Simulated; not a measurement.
# AlBH (quartet): correlated methods under varied settings at distance Al2–H3 = 1.239 Å

What do other methods and options give for AlBH (quartet) at this geometry, and how long do they take?

Computed with an electronic-structure code, Gaussian basis. Level: the settings change from run to run.

21 further runs of the same task are left out: 2 for a mislabelled method, 16 that didn't finish, 3 set aside as unsound or not needed.

### 1 The system

The geometry derives from a PBE0/def2-TZVP stationary point (not a proven minimum). One bond is set to the value named and the two fragments are kept rigid.

3 atoms, charge 0, spin multiplicity 4.

Atoms are counted from 1 here; the program's logs count them from 0.

Bond lengths: B1–Al2 1.937 Å, Al2–H3 1.239 Å. Angles: B1–Al2–H3 180.0°.

### 2 NEVPT2(3,4)/6-31G

File in.yaml:

```yaml
crystal:
  periodic: [false, false, false]
  atoms:
    - {symbol: B, position_ang: [0.000000, 0.000000, 1.704333]}
    - {symbol: Al, position_ang: [0.000000, 0.000000, -0.232667]}
    - {symbol: H, position_ang: [0.000000, 0.000000, -1.471667]}
basis:
  gaussian: {orbitals: 6-31G}
magnetization: {spin_polarized: false, initial_magnetization: 3}
correlation: {method: sc_nevpt2, electrons: all, active_space: {window: {electrons: 3, orbitals: 4}}}
accuracy: high
```

Launch:

```bash
$ dft run in.yaml --threads 1 --pin off --events-out ev --progress --plain --max-ram 2393MiB
```

The program printed:

```text
Functional definition: HF
  name "HF"
  cite "Fock, Z. Phys. 61, 126 (1930) doi:10.1007/BF01340294"
  parent pbe
  exchange = exact_x
  correlation = 0
517 factors; integrals over basis functions are off by at most 2.9e-9 eV
mean field evaluation 1: about -7262.3710 eV, gradient 7.7e0 eV
mean field evaluation 2: about -7262.3783 eV, gradient 7.7e0 eV
mean field evaluation 4: about -7263.6978 eV, gradient 1.7e0 eV
mean field evaluation 8: about -7263.7976 eV, gradient 2.9e-1 eV
mean field evaluation 16: about -7263.7990 eV, gradient 2.1e-8 eV
mean field -7263.79898093 eV, -266.9396889692 hartree, gradient 2.1e-8 eV, S^2 3.750000; 2 other end points of the search recorded, 0 dependent functions left out
reference -7263.79898093 eV, -266.9396889692 hartree; 11, 8 occupied and 13, 16 virtual orbitals, 517 factors
state -7263.79898093 eV, -266.9396889692 hartree
state -7263.79898093 eV, -266.9396889692 hartree; corrected -7265.45059077 eV, -267.0003845116 hartree
WARN: 1 active orbitals are nearly empty or full. The corrections depend on them more than the energy does, and are more stable in an active space without them
Total energy: -7265.45059077 eV, -267.0003845116 hartree
```

Run time: 0.51 s. Hardware: 1 thread of Arm Neoverse V1, shared host.

From the report: 2 determinants; active occupations 1.00, 1.00, 1.00, 0.00. The report marks this result as in doubt.

### 3 CASSCF(3,7)/6-31G*

File in.yaml:

```yaml
crystal:
  periodic: [false, false, false]
  atoms:
    - {symbol: B, position_ang: [0.000000, 0.000000, 1.704333]}
    - {symbol: Al, position_ang: [0.000000, 0.000000, -0.232667]}
    - {symbol: H, position_ang: [0.000000, 0.000000, -1.471667]}
basis:
  gaussian: {orbitals: "6-31G*"}
magnetization: {spin_polarized: false, initial_magnetization: 3}
correlation: {active_space: {window: {electrons: 3, orbitals: 7}}}
scf: {lower_state_search: light}
```

Launched as before.

The program printed:

```text
Functional definition: HF
  name "HF"
  cite "Fock, Z. Phys. 61, 126 (1930) doi:10.1007/BF01340294"
  parent pbe
  exchange = exact_x
  correlation = 0
336 factors; integrals over basis functions are off by at most 1.0e-3 eV
mean field evaluation 1: about -7262.8937 eV, gradient 8.3e0 eV
mean field evaluation 2: about -7262.9099 eV, gradient 8.3e0 eV
mean field evaluation 4: about -7264.2321 eV, gradient 1.7e0 eV
mean field evaluation 8: about -7264.3307 eV, gradient 4.0e-1 eV
mean field evaluation 16: about -7264.3367 eV, gradient 2.1e-6 eV
mean field -7264.33672895 eV, -266.9594508448 hartree, gradient 2.1e-6 eV, S^2 3.750000; 2 other end points of the search recorded, 0 dependent functions left out
reference -7264.33672895 eV, -266.9594508448 hartree; 11, 8 occupied and 25, 28 virtual orbitals, 336 factors
state -7264.76288446 eV, -266.9751117709 hartree
Total energy: -7264.76288446 eV, -266.9751117709 hartree
```

Wall time 1 s (1 thread of Arm Neoverse V1, shared host).

From the report: 35 determinants; active occupations 0.99, 0.98, 0.98, 0.02, 0.02, 0.01, 0.00.

### 4 CCSD/aug-cc-pVDZ

File in.yaml:

```yaml
crystal:
  periodic: [false, false, false]
  atoms:
    - {symbol: B, position_ang: [0.000000, 0.000000, 1.704333]}
    - {symbol: Al, position_ang: [0.000000, 0.000000, -0.232667]}
    - {symbol: H, position_ang: [0.000000, 0.000000, -1.471667]}
basis:
  gaussian: {orbitals: aug-cc-pVDZ}
magnetization: {spin_polarized: false, initial_magnetization: 3}
hamiltonian: {xc: {name: r2SCAN}}
correlation: {method: ccsd, electrons: outside_noble_gas}
scf: {lower_state_search: off}
```

Launched as before.

The program printed, shortened:

```text
Functional definition: r2SCAN
  name "r2SCAN"
  cite "Furness, Kaplan, Ning, Perdew & Sun, J. Phys. Chem. Lett. 11, 8208 (2020) doi:10.1021/acs.jpclett.0c02405"
  cite "Furness, Kaplan, Ning, Perdew & Sun, J. Phys. Chem. Lett. 11, 9248 (2020) doi:10.1021/acs.jpclett.0c03077"
  parent r2scan
[...]
586 factors; integrals over basis functions are off by at most 6.9e-4 eV
[...]
mean field -7281.77028459 eV, -267.6001221976 hartree, gradient 2.8e-6 eV, S^2 3.750000; 0 other end points of the search recorded, 0 dependent functions left out
6 core orbitals not correlated: weight in the atoms' cores, before any rotation towards them, 1.000 or more for the frozen orbitals, at most 0.000 for the correlated occupied ones
reference -7264.74300253 eV, -266.9743811233 hartree; 5, 2 occupied and 48, 51 virtual orbitals, 586 factors
second order -2.83659467 eV of doubles, -0.15417690 eV of singles
cycle   1  -3.42770062 eV  change   -4.4e-1 eV  update   5.6e-2
[...]
cycle  11  -3.59401935 eV  change   -9.8e-8 eV  update   4.3e-6
Total energy: -7268.33702188 eV, -267.1064588984 hartree
Checks for a lower state left out: stability, starts, cluster_reference, orbital_swaps, neighbouring_geometries, increment
```

It took 2.6 s on 1 thread of Arm Neoverse V1, shared host.

From the report: correlation -3.5940 eV; T1 0.021; largest double amplitude 0.04. The orbitals are Kohn-Sham ones, so correlation energy and T1 don't compare with those on Hartree-Fock orbitals.

### 5 NEVPT2(3,6)/STO-3G

File in.yaml:

```yaml
crystal:
  periodic: [false, false, false]
  atoms:
    - {symbol: B, position_ang: [0.000000, 0.000000, 1.704333]}
    - {symbol: Al, position_ang: [0.000000, 0.000000, -0.232667]}
    - {symbol: H, position_ang: [0.000000, 0.000000, -1.471667]}
basis:
  gaussian: {orbitals: STO-3G}
magnetization: {spin_polarized: false, initial_magnetization: 3}
hamiltonian: {pseudopotentials: {relativity: none}}
correlation: {method: sc_nevpt2, electrons: outside_noble_gas, active_space: {window: {electrons: 3, orbitals: 6}, states: [{multiplicity: 4, weights: [1, 1, 1, 1]}]}}
output: {forces: true}
```

The command is unchanged.

The program printed, shortened:

```text
Functional definition: HF
  name "HF"
  cite "Fock, Z. Phys. 61, 126 (1930) doi:10.1007/BF01340294"
  parent pbe
[...]
241 factors; integrals over basis functions are off by at most 2.4e-8 eV
[...]
mean field -7175.18893743 eV, -263.6833299328 hartree, gradient 6.2e-6 eV, S^2 3.750000; 0 other end points of the search recorded, 0 dependent functions left out
reference -7175.18893743 eV, -263.6833299328 hartree; 11, 8 occupied and 4, 7 virtual orbitals, 241 factors
state -7175.46332057 eV, -263.6934133274 hartree
state -7171.91258046 eV, -263.5629260350 hartree
state -7171.91258046 eV, -263.5629260350 hartree
state -7171.81656638 eV, -263.5593975827 hartree
state -7175.46332057 eV, -263.6934133274 hartree; corrected -7176.47402466 eV, -263.7305560176 hartree
state -7171.91258046 eV, -263.5629260350 hartree; corrected -7172.56889270 eV, -263.5870450649 hartree
state -7171.91258046 eV, -263.5629260350 hartree; corrected -7172.56889270 eV, -263.5870450649 hartree
state -7171.81656638 eV, -263.5593975827 hartree; corrected -7172.48256058 eV, -263.5838724180 hartree
[...]
Total energy: -7173.52359266 eV, -263.6221296414 hartree
Atom 0 at     0.000000     0.000000     1.704333 Å, force     0.000000    -0.000000     1.670189 eV/Å
Atom 1 at     0.000000     0.000000    -0.232667 Å, force     0.000000     0.000000     7.681343 eV/Å
Atom 2 at     0.000000     0.000000    -1.471667 Å, force    -0.000000     0.000000    -9.351532 eV/Å
Dipole moment:    -0.000000     0.000000    -0.069084 e Å
```

It took 0.27 s on 1 thread of Arm Neoverse V1, shared host.

From the report: 8 determinants; active occupations (of the averaged states) 1.00, 0.62, 0.62, 0.38, 0.38, 0.00.

### 6 NEVPT4(SD)(7,8)/6-31G

File in.yaml:

```yaml
crystal:
  periodic: [false, false, false]
  atoms:
    - {symbol: B, position_ang: [0.000000, 0.000000, 1.704333]}
    - {symbol: Al, position_ang: [0.000000, 0.000000, -0.232667]}
    - {symbol: H, position_ang: [0.000000, 0.000000, -1.471667]}
basis:
  gaussian: {orbitals: 6-31G}
magnetization: {spin_polarized: false, initial_magnetization: 3}
correlation: {method: fic_nevpt4_sd, electrons: outside_noble_gas, active_space: {window: {electrons: 7, orbitals: 8}, states: [{multiplicity: 4, weights: [1, 1, 1, 1]}]}}
```

Same command.

The program printed, shortened:

```text
Functional definition: HF
  name "HF"
  cite "Fock, Z. Phys. 61, 126 (1930) doi:10.1007/BF01340294"
  parent pbe
[...]
498 factors; integrals over basis functions are off by at most 8.3e-8 eV
[...]
mean field -7263.79898091 eV, -266.9396889685 hartree, gradient 3.0e-6 eV, S^2 3.750000; 2 other end points of the search recorded, 0 dependent functions left out
reference -7263.79898091 eV, -266.9396889685 hartree; 11, 8 occupied and 13, 16 virtual orbitals, 498 factors
state -7264.81769923 eV, -266.9771261765 hartree
state -7261.99984878 eV, -266.8735720824 hartree
state -7261.99984878 eV, -266.8735720824 hartree
state -7261.88896223 eV, -266.8694970769 hartree
state -7264.81769923 eV, -266.9771261765 hartree; corrected -7265.89273208 eV, -267.0166329048 hartree
state -7261.99984878 eV, -266.8735720824 hartree; corrected -7262.85207319 eV, -266.9048907518 hartree
state -7261.99984878 eV, -266.8735720824 hartree; corrected -7262.85207319 eV, -266.9048907518 hartree
state -7261.88896223 eV, -266.8694970769 hartree; corrected -7262.75495428 eV, -266.9013216977 hartree
Total energy: -7263.58795819 eV, -266.9319340266 hartree
```

It took 3.8 s on 1 thread of Arm Neoverse V1, shared host.

From the report: 400 determinants; active occupations (of the averaged states) 1.98, 1.97, 0.99, 0.63, 0.63, 0.39, 0.39, 0.03.

### 7 CCSDT on ROHF/def2-SVP

File in.yaml:

```yaml
crystal:
  periodic: [false, false, false]
  atoms:
    - {symbol: B, position_ang: [0.000000, 0.000000, 1.704333]}
    - {symbol: Al, position_ang: [0.000000, 0.000000, -0.232667]}
    - {symbol: H, position_ang: [0.000000, 0.000000, -1.471667]}
basis:
  gaussian: {orbitals: def2-SVP}
magnetization: {spin_polarized: false, initial_magnetization: 3}
correlation: {method: ccsdt, electrons: valence}
scf: {omitted_lower_state_checks: [cluster_reference]}
output: {forces: true}
```

Same command.

The program printed, shortened:

```text
Functional definition: HF
  name "HF"
  cite "Fock, Z. Phys. 61, 126 (1930) doi:10.1007/BF01340294"
  parent pbe
[...]
596 factors; integrals over basis functions are off by at most 1.9e-7 eV
[...]
mean field -7262.17411359 eV, -266.8799761960 hartree, gradient 3.0e-6 eV, S^2 3.750000; 0 other end points of the search recorded, 0 dependent functions left out
6 core orbitals not correlated: weight in the atoms' cores, before any rotation towards them, 1.000 or more for the frozen orbitals, at most 0.000 for the correlated occupied ones
reference -7262.17411359 eV, -266.8799761960 hartree; 5, 2 occupied and 26, 29 virtual orbitals, 596 factors
second order -2.53960283 eV of doubles, -0.01770694 eV of singles
cycle   1  -3.02391813 eV  change   -4.7e-1 eV  update   7.1e-2
[...]
cycle  16  -3.39313633 eV  change   -2.3e-7 eV  update   4.7e-7
[...]
Total energy: -7265.56724992 eV, -267.0046716562 hartree
Atom 0 at     0.000000     0.000000     1.704333 Å, force    -0.000000     0.000000     0.296280 eV/Å
Atom 1 at     0.000000     0.000000    -0.232667 Å, force    -0.000000     0.000000     9.375104 eV/Å
Atom 2 at     0.000000     0.000000    -1.471667 Å, force    -0.000000    -0.000000    -9.671384 eV/Å
Dipole moment:    -0.000000    -0.000000    -0.543025 e Å
Checks for a lower state left out: cluster_reference
```

Run time: 16 s. Hardware: 1 thread of Arm Neoverse V1, shared host; peak memory 0.27 GiB.

From the report: correlation -3.3931 eV; T1 0.032; largest double amplitude 0.10.

### 8 All runs side by side

 † marks a result that the program doubts.

```csv
level,correlated,functions,energy (eV),time
"NEVPT2(3,4)/6-31G †",all,24,-7265.4506,0.51 s
"CASSCF(3,7)/6-31G*",,36,-7264.7629,1 s
CCSD/aug-cc-pVDZ (on r2SCAN orbitals),outside noble gas,59,-7268.3370,2.6 s
"NEVPT2(3,6)/STO-3G (mean of several states)",outside noble gas,15,-7173.5236,0.27 s
"NEVPT4(SD)(7,8)/6-31G (mean of several states)",outside noble gas,24,-7263.5880,3.8 s
CCSDT on ROHF/def2-SVP,valence,37,-7265.5672,16 s
```

### 9 What came out

| quantity | value |
| --- | --- |
| runs | 6 |
| quickest | NEVPT2(3,6)/STO-3G (mean of several states), 0.27 s |
| slowest | CCSDT on ROHF/def2-SVP, 16 s |

What this shows: Total energies in different bases, with other cores or another treatment of relativity can't be set against each other. CCSDT on ROHF/def2-SVP took 59 times as long as NEVPT2(3,6)/STO-3G (mean of several states); the jobs differ in more than the method.
